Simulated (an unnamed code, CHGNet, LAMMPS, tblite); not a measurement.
# Ladder of methods for the lattice constant a of zinc-blende HgSe

Reference value: 6.085 Å (measured, 293 K, not corrected to a static lattice; as tabulated in Cardona et al. (2009), arXiv:0908.2634).

```
level (code)                               value (Å)  difference (%)
-----------------------------------------  ---------  --------------
Stillinger–Weber CdTeZnSeHgS0.sw (LAMMPS)      6.084           -0.02
GFN1-xTB (tblite)                              6.159           +1.22
CHGNet 0.3.0 (CHGNet)                          6.276           +3.14
LDA (unnamed code)                                   6.063           -0.36
PBE (unnamed code)                                   6.260           +2.88
rVV10 (unnamed code)                                 6.281           +3.22
HSE06 (unnamed code)                                 6.179           +1.54
```

Leaving aside Stillinger–Weber CdTeZnSeHgS0.sw, which can be fitted to such values or carry a doubt: The reference is not for a static lattice or low temperature, so close values are not ranked against it. Off by more than 1.25 % (a bound picked here): CHGNet 0.3.0 (+3.14 %), PBE (+2.88 %), rVV10 (+3.22 %), HSE06 (+1.54 %).

The measured value isn't corrected to a static lattice, so vibrations enter the comparison. A static lattice is as a rule a little smaller than the measured one.  Density-functional levels without +SOC have no spin–orbit coupling. Stillinger–Weber CdTeZnSeHgS0.sw: the potential file covers more elements than this solid holds. GFN1-xTB: the method was fitted mainly to molecules. GFN1-xTB: this level gives no gap, and HgSe is indeed a semimetal. GFN1-xTB: the run uses a supercell at the zone centre in place of a k mesh. Cutoffs and k meshes differ between the levels. The unnamed code's density-functional and Hartree–Fock values are scalar-relativistic unless marked +SOC, with PAW data made under PBE.

Empirical potentials (Stillinger–Weber CdTeZnSeHgS0.sw) are fitted to chosen data, which need not cover the solid at hand: agreement can be built in, and what lay outside the fit can be far off. Machine-learned potentials (CHGNet 0.3.0) are trained on DFT data, which may include these solids.

Differences are worked out from the printed values.

The unnamed code is a first-principles code.
